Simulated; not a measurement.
According to PBE (plane waves, PAW), Gd2O3 in the bixbyite structure (Ia-3) relaxes to a = 10.853 Å. Gd on 8b has 6 nearest neighbours from 2.34 Å (octahedral). Its formation energy from the elements is -3.44 eV/atom, with no fitted shifts.

The Kohn–Sham gap is 2.89 eV (direct). The valence maximum lies at Γ and the conduction minimum at Γ. The electron mass is 1.3 mₑ (isotropic). The magnetic state found is ferromagnetic. The net moment is 2.80 μB per atom.

An equation-of-state fit gives a bulk modulus of 130 GPa.

Measured, for comparison: ΔH_f (eV/atom) -3.79 [room temperature; 298 K; as given in Amanda Wang, Ryan Kingsbury, Matthew McDermott et al., Scientific Reports (2021), doi:10.1038/s41598-021-94550-5] against -3.44. The calculation is for a static lattice.

The PBE relaxation kept the symmetry of its start. Magnetic state: ferromagnetic, the only order run, not a proven ground state. The 4f shell is in the valence, and the state reached may lie above the lowest one. The program gave a warning on the electronic state, which may not be the lowest. No Hubbard U is applied. The references are the lowest solids computed at this level, not always the standard phases (solids in place of the gases). Scalar-relativistic: spin–orbit coupling is off unless named, which matters more the heavier the elements.

Potentials: the later of the program's two PAW sets.
